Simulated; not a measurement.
# Al2H (doublet): one geometry, many settings at distance Al1–H3 = 1.311 Å, part 2 of 2

Gaussian basis; the settings change from run to run.

**5. CCSDT(Q)/B/cc-pVDZ**

in.yaml reads:

```yaml
crystal:
  periodic: [false, false, false]
  atoms:
    - {symbol: Al, position_ang: [0.000000, 0.000000, 0.455313]}
    - {symbol: Al, position_ang: [0.000000, 0.000000, -2.221625]}
    - {symbol: H, position_ang: [0.000000, 0.000000, 1.766313]}
basis:
  gaussian: {orbitals: cc-pVDZ}
magnetization: {spin_polarized: true, initial_magnetization: 1}
hamiltonian: {xc: {name: PBE}}
correlation: {method: ccsdt_q_b, electrons: outside_noble_gas}
accuracy: high
```

Launch:

```
dft run in.yaml --threads 1 --pin off --events-out ev --progress --plain --max-ram 2393MiB
```

Standard output:

```text
Functional definition: PBE
  name "PBE"
  cite "Perdew, Burke & Ernzerhof, Phys. Rev. Lett. 77, 3865 (1996) doi:10.1103/PhysRevLett.77.3865"
  parent pbe
  parameter kappa = 0.804
  parameter beta = 0.06672455060314922
  exchange = pbe_x(kappa = kappa, mu = beta*pi^2/3)
  correlation = pbe_c(beta = beta)
793 factors; integrals over basis functions are off by at most 3.3e-9 eV
mean field evaluation 1: about -13198.4850 eV, gradient 9.0e0 eV
mean field evaluation 2: about -13198.4827 eV, gradient 9.0e0 eV
mean field evaluation 4: about -13198.9066 eV, gradient 4.5e0 eV
mean field evaluation 8: about -13199.2672 eV, gradient 2.0e-2 eV
mean field evaluation 16: about -13199.2672 eV, gradient 6.8e-7 eV
mean field evaluation 32: about -13199.2672 eV, gradient 2.7e-7 eV
mean field evaluation 64: about -13198.3385 eV, gradient 7.2e-1 eV
mean field evaluation 96: about -13199.1963 eV, gradient 5.6e-1 eV
mean field evaluation 128: about -13199.2648 eV, gradient 8.3e-2 eV
mean field evaluation 160: about -13196.8916 eV, gradient 1.1e1 eV
mean field -13199.26724166 eV, -485.0641243463 hartree, gradient 1.2e-8 eV, S^2 0.756445; 13 other end points of the search recorded, 0 dependent functions left out
10 core orbitals not correlated: weight in the atoms' cores, before any rotation towards them, 1.000 or more for the frozen orbitals, at most 0.000 for the correlated occupied ones
reference -13178.49402702 eV, -484.3007227891 hartree; 4, 3 occupied and 27, 28 virtual orbitals, 793 factors
second order -2.75122497 eV of doubles, -0.16637586 eV of singles
cycle   1  -3.46039740 eV  change   -5.4e-1 eV  update   8.4e-2
cycle   2  -3.81334014 eV  change   -3.5e-1 eV  update   4.1e-2
cycle   3  -3.86269419 eV  change   -4.9e-2 eV  update   1.7e-2
cycle   4  -3.86935635 eV  change   -6.7e-3 eV  update   8.4e-3
cycle   5  -3.87394438 eV  change   -4.6e-3 eV  update   4.0e-3
cycle   6  -3.87349765 eV  change    4.5e-4 eV  update   2.5e-3
cycle   7  -3.87298047 eV  change    5.2e-4 eV  update   1.2e-3
cycle   8  -3.87390507 eV  change   -9.2e-4 eV  update   5.7e-4
cycle   9  -3.87396887 eV  change   -6.4e-5 eV  update   2.4e-4
cycle  10  -3.87374199 eV  change    2.3e-4 eV  update   1.2e-4
cycle  11  -3.87372189 eV  change    2.0e-5 eV  update   6.8e-5
cycle  12  -3.87374714 eV  change   -2.5e-5 eV  update   3.3e-5
cycle  13  -3.87378459 eV  change   -3.7e-5 eV  update   2.0e-5
cycle  14  -3.87379656 eV  change   -1.2e-5 eV  update   8.8e-6
cycle  15  -3.87379476 eV  change    1.8e-6 eV  update   4.4e-6
cycle  16  -3.87379096 eV  change    3.8e-6 eV  update   2.2e-6
cycle  17  -3.87379025 eV  change    7.1e-7 eV  update   1.1e-6
cycle  18  -3.87379033 eV  change   -8.0e-8 eV  update   6.5e-7
cycle  19  -3.87379089 eV  change   -5.6e-7 eV  update   3.8e-7
cycle  20  -3.87379115 eV  change   -2.6e-7 eV  update   2.0e-7
cycle  21  -3.87379111 eV  change    3.5e-8 eV  update   1.1e-7
cycle  22  -3.87379112 eV  change   -5.5e-9 eV  update   6.2e-8
cycle  23  -3.87379108 eV  change    3.5e-8 eV  update   4.2e-8
cycle  24  -3.87379108 eV  change  -1.8e-11 eV  update   3.2e-8
cycle  25  -3.87379106 eV  change    1.9e-8 eV  update   3.3e-8
cycle  26  -3.87379107 eV  change   -1.9e-9 eV  update   1.4e-8
cycle  27  -3.87379106 eV  change    2.5e-9 eV  update   6.2e-9
cycle  28  -3.87379106 eV  change   2.1e-10 eV  update   2.4e-9
cycle  29  -3.87379106 eV  change  -3.2e-10 eV  update   1.3e-9
cycle  30  -3.87379106 eV  change   2.0e-10 eV  update  6.0e-10
perturbative correction -0.00727345 eV, -0.0002672943 hartree
Total energy: -13182.37509153 eV, -484.4433492791 hartree
```

Wall time 15 s (1 thread of Intel Xeon Platinum 8488C, shared host).

From the report: ⟨S²⟩ of the determinant 0.756 (pure doublet: 0.75); correlation -3.8811 eV; T1 0.022; largest double amplitude 0.09. The orbitals are Kohn-Sham ones, so correlation energy and T1 don't compare with those on Hartree-Fock orbitals.

**6. CCSDT(Q)/B on UHF/STO-3G**

Edit in.yaml of step 5 so:

```diff
@@ -7,6 +7,4 @@
 basis:
-  gaussian: {orbitals: cc-pVDZ}
+  gaussian: {orbitals: STO-3G}
 magnetization: {spin_polarized: true, initial_magnetization: 1}
-hamiltonian: {xc: {name: PBE}}
-correlation: {method: ccsdt_q_b, electrons: outside_noble_gas}
-accuracy: high
+correlation: {method: ccsdt_q_b, electrons: all}
```

Launched as before.

Standard output:

```text
Functional definition: HF
  name "HF"
  cite "Fock, Z. Phys. 61, 126 (1930) doi:10.1007/BF01340294"
  parent pbe
  exchange = exact_x
  correlation = 0
299 factors; integrals over basis functions are off by at most 2.5e-8 eV
mean field evaluation 1: about -13015.9073 eV, gradient 6.1e0 eV
mean field evaluation 2: about -13015.9136 eV, gradient 6.0e0 eV
mean field evaluation 4: about -13016.4514 eV, gradient 4.6e-1 eV
mean field evaluation 8: about -13016.4570 eV, gradient 1.5e-1 eV
mean field evaluation 16: about -13016.4854 eV, gradient 6.1e-5 eV
mean field evaluation 32: about -13016.4461 eV, gradient 2.4e-3 eV
mean field evaluation 64: about -13016.4785 eV, gradient 3.4e-4 eV
mean field evaluation 96: about -13016.4334 eV, gradient 6.2e-1 eV
mean field evaluation 128: about -13012.4302 eV, gradient 5.7e-3 eV
mean field evaluation 160: about -13014.2271 eV, gradient 3.6e-4 eV
mean field evaluation 192: about -13013.5549 eV, gradient 2.2e-3 eV
mean field evaluation 224: about -13014.0861 eV, gradient 5.4e-2 eV
mean field evaluation 256: about -13014.5945 eV, gradient 3.5e0 eV
mean field evaluation 288: about -13014.4201 eV, gradient 2.2e0 eV
mean field evaluation 320: about -13016.4714 eV, gradient 5.7e-1 eV
mean field evaluation 352: about -13016.4796 eV, gradient 2.7e-1 eV
mean field evaluation 384: about -13016.4774 eV, gradient 3.0e-3 eV
mean field evaluation 416: about -13013.5201 eV, gradient 9.5e-1 eV
mean field evaluation 448: about -13016.4781 eV, gradient 3.4e-2 eV
mean field evaluation 480: about -13012.5190 eV, gradient 5.0e-1 eV
mean field evaluation 512: about -13013.9705 eV, gradient 5.4e-1 eV
mean field evaluation 544: about -13016.4461 eV, gradient 1.8e-6 eV
mean field -13016.48541242 eV, -478.3470160159 hartree, gradient 2.2e-6 eV, S^2 0.751156; 21 other end points of the search recorded, 0 dependent functions left out
determinant -13016.48541242 eV, -478.3470160159 hartree, with singles and doubles -13018.92278141 eV, -478.4365876739 hartree
determinant -13016.47735120 eV, -478.3467197713 hartree, with singles and doubles -13018.87367553 eV, -478.4347830662 hartree
determinant -13016.44614351 eV, -478.3455729101 hartree, with singles and doubles -13018.89288490 eV, -478.4354889975 hartree
determinant -13014.22708568 eV, -478.2640240388 hartree, with singles and doubles -13016.95682718 eV, -478.3643401885 hartree
determinant -13014.08278347 eV, -478.2587210303 hartree, with singles and doubles -13015.87006213 eV, -478.3244023097 hartree
determinant -13014.07677516 eV, -478.2585002289 hartree, with singles and doubles -13016.38015885 eV, -478.3431480184 hartree
determinant -13013.97841328 eV, -478.2548854965 hartree, with singles and doubles -13015.63778290 eV, -478.3158662053 hartree
determinant -13013.66537731 eV, -478.2433816368 hartree, with singles and doubles -13015.85534076 eV, -478.3238613093 hartree
determinant -13013.55485508 eV, -478.2393200200 hartree, with singles and doubles -13015.56641228 eV, -478.3132433834 hartree
determinant -13013.04710571 eV, -478.2206605746 hartree, with singles and doubles -13015.71011466 eV, -478.3185243486 hartree
determinant -13016.48541242 eV, -478.3470160159 hartree, with singles and doubles -13018.92222495 eV, -478.4365672246 hartree
determinant -13016.47735120 eV, -478.3467197713 hartree, with singles and doubles -13018.87033267 eV, -478.4346602185 hartree
determinant -13016.44614351 eV, -478.3455729101 hartree, with singles and doubles -13018.89282546 eV, -478.4354868132 hartree
reference -13016.44614351 eV, -478.3455729101 hartree; 14, 13 occupied and 5, 6 virtual orbitals, 299 factors
second order -1.76318669 eV of doubles, -0.00000000 eV of singles
cycle   1  -1.96386331 eV  change   -4.9e-1 eV  update   8.3e-2
cycle   2  -2.52666037 eV  change   -5.6e-1 eV  update   4.8e-2
cycle   3  -2.54480762 eV  change   -1.8e-2 eV  update   1.3e-2
cycle   4  -2.57504632 eV  change   -3.0e-2 eV  update   6.9e-3
cycle   5  -2.58449149 eV  change   -9.4e-3 eV  update   3.3e-3
cycle   6  -2.57924000 eV  change    5.3e-3 eV  update   1.7e-3
cycle   7  -2.58176556 eV  change   -2.5e-3 eV  update   8.7e-4
cycle   8  -2.58243680 eV  change   -6.7e-4 eV  update   4.0e-4
cycle   9  -2.58130388 eV  change    1.1e-3 eV  update   1.8e-4
cycle  10  -2.58192168 eV  change   -6.2e-4 eV  update   9.6e-5
cycle  11  -2.58187779 eV  change    4.4e-5 eV  update   5.1e-5
cycle  12  -2.58189942 eV  change   -2.2e-5 eV  update   3.0e-5
cycle  13  -2.58186113 eV  change    3.8e-5 eV  update   1.9e-5
cycle  14  -2.58187378 eV  change   -1.3e-5 eV  update   1.0e-5
cycle  15  -2.58187803 eV  change   -4.2e-6 eV  update   5.5e-6
cycle  16  -2.58187991 eV  change   -1.9e-6 eV  update   2.8e-6
cycle  17  -2.58187908 eV  change    8.3e-7 eV  update   1.3e-6
cycle  18  -2.58187896 eV  change    1.2e-7 eV  update   6.5e-7
perturbative correction -0.00440751 eV, -0.0001619730 hartree
WARN: these amplitudes may be one of several solutions (largest doubles amplitude 0.17, level shift 3.95 eV)
Total energy: -13019.03242998 eV, -478.4406171847 hartree
```

Run time: 18 s. Hardware: 1 thread of Intel Xeon Platinum 8488C, shared host; peak memory 0.72 GiB.

From the report: ⟨S²⟩ of the determinant 0.757 (pure doublet: 0.75); correlation -2.5863 eV; T1 0.008; largest double amplitude 0.17. The report flags that the cluster equations may have other roots.

**7. All runs side by side**

Where basis and cores are those of an earlier UCCSDT(Q)/cc-pVDZ run (-13182.5025 eV), and the state is the same kind, the miss against it is given. † marks a result that the program doubts.

```tsv
level	correlated	functions	energy (eV)	from UCCSDT(Q) (meV)	time
MRCISD+Q(relaxed)(3,7)/cc-pVDZ	outside noble gas	41	-13182.5233	-20.7	2.3 s
CCSD on ROHF/cc-pVDZ	outside noble gas	41	-13182.3388	163.7	3.4 s
BCCD/aug-cc-pVDZ (on PBE0 orbitals)	valence	63	-13182.4009		11 s
CCSDT(Q)/B/cc-pVDZ (on PBE orbitals)	outside noble gas	41	-13182.3751	127.4	15 s
CCSDT(Q)/B on UHF/STO-3G †	all	19	-13019.0324		18 s
```

**8. Outcome**

What follows sums up all 2 parts.

```
quantity                                  value
    runs                                      5
quickest  MRCISD+Q(relaxed)(3,7)/cc-pVDZ, 2.3 s
 slowest       CCSDT(Q)/B on UHF/STO-3G †, 18 s
```

What this shows: Total energies in different bases, with other cores or another treatment of relativity can't be set against each other. CCSDT(Q)/B on UHF/STO-3G † took 8 times as long as MRCISD+Q(relaxed)(3,7)/cc-pVDZ; the jobs differ in more than the method. Among the correlated runs with a miss given, it spans -21 to +164 meV. Cores frozen from Kohn-Sham orbitals shift the total energy.
